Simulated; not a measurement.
Q: WS2 in space group P6_3/mmc (No. 194; W on 2c, S on 4f) is relaxed with LDA in a plane-wave PAW code. What lattice parameters of the conventional cell result?

A: a = 3.127 Å, c = 12.158 Å.

Q: Give the free coordinates with the occupied sites.

A: In one choice of origin and axes:

```csv
atom,site,symmetry,x,y,z
W,2c,-6m2,0.3333,0.6667,0.2500
S,4f,3m.,0.6667,0.3333,0.1215
```

Q: Is it a metal or does it have a gap at this level?

A: A gap of 0.83 eV, indirect.

Measured, for comparison: gap (eV) 1.35 [bulk 2H; room temperature; as given in Carlos M. O. Bastos, Rafael Besse, Juarez L. F. Da Silva et al., Physical Review Materials (2019), arXiv:1903.08112] against 0.83 (no spin–orbit coupling); a (Å) 3.153 [room temperature; 300 K; as given in arXiv:1605.07067] against 3.127; c (Å) 12.323 [room temperature; 300 K; as given in arXiv:1605.07067] against 12.158. The calculation is for a static lattice.

The cell was relaxed with LDA under the symmetry of its start; phonons on a q-mesh show no instability. The run is not spin-polarised. A crystal of weakly bound layers computed without a dispersion correction: the cell and the soft elastic constants depend strongly on that. Scalar-relativistic: spin–orbit coupling is off unless named, which matters more the heavier the elements.

Potentials: the earlier of the program's two PAW sets. The files were generated under PBE; for other functionals the program regenerates the frozen cores, and for LDA and PBEsol the local potential too.
